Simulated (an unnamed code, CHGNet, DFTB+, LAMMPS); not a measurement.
## Ladder of methods for the equilibrium volume per atom of hcp Zn

Reference value: 14.86 Å³/atom (measured, copied from a table, unchecked, extrapolated to 0 K and zero-point effects removed; as tabulated in Lejaeghere et al. (2013), arXiv:1204.2733).

```tsv
level (code)	value (Å³/atom)
ReaxFF ZnOH (LAMMPS)	14.69
GFN1-xTB as cut by DFTB+	30.96
CHGNet-r²SCAN	14.60
LDA (unnamed code)	?
PBE (unnamed code)	?
PBEsol (unnamed code)	14.22
PBE-D3(BJ) (unnamed code)	14.24
rVV10 (unnamed code)	?
r²SCAN (unnamed code)	?
r²SCAN-D4 (unnamed code)	14.19
r²SCAN+rVV10 (unnamed code)	14.15
HSE06 (unnamed code)	15.52
```

Problem. Fill in the missing entries.

Solution. 
- LDA (unnamed code), value (Å³/atom): 13.62
- PBE (unnamed code), value (Å³/atom): 15.24
- rVV10 (unnamed code), value (Å³/atom): 15.65
- r²SCAN (unnamed code), value (Å³/atom): 14.47

Errors against the reference: ReaxFF ZnOH -1.1 %, GFN1-xTB as cut by DFTB+ +108 %, CHGNet-r²SCAN -1.7 %, LDA -8.3 %, PBE +2.6 %, PBEsol -4.3 %, PBE-D3(BJ) -4.2 %, rVV10 +5.3 %, r²SCAN -2.6 %, r²SCAN-D4 -4.5 %, r²SCAN+rVV10 -4.8 %, HSE06 +4.4 %.

Leaving aside ReaxFF ZnOH (doubt noted below), GFN1-xTB as cut by DFTB+ (doubt noted below): Once the reference is moved by up to 2.0 % (a margin picked here for doubts on the reference and the settings) and values within 0.3 % count as equal, the nearest can be CHGNet-r²SCAN (-1.7 %) or PBE (+2.6 %). By the same margin the farthest can be LDA (-8.3 %) or rVV10 (+5.3 %).

ReaxFF ZnOH, GFN1-xTB as cut by DFTB+: the cell has another shape than the first-principles one, perhaps another minimum in the same group. GFN1-xTB as cut by DFTB+: the cell moved over 20 % in volume from its start. GFN1-xTB as cut by DFTB+: the method was fitted mainly to molecules. GFN1-xTB as cut by DFTB+: codes differ in how they cut the long-range tail of xTB's charge interaction in a crystal, so the value belongs to this code. HSE06: exact exchange on metals is sensitive to the k mesh and can open a false gap. Cutoffs and k meshes differ between the levels. The unnamed code's density-functional and Hartree–Fock values are scalar-relativistic unless marked +SOC, with PAW data made under PBE.

Empirical potentials (ReaxFF ZnOH) are fitted to chosen data: where that held the value shown, agreement is built in, and what lay outside the fit can be far off. Machine-learned potentials (CHGNet-r²SCAN) are trained on DFT data: a solid inside that data is no test of them.

Differences are worked out from the printed values.
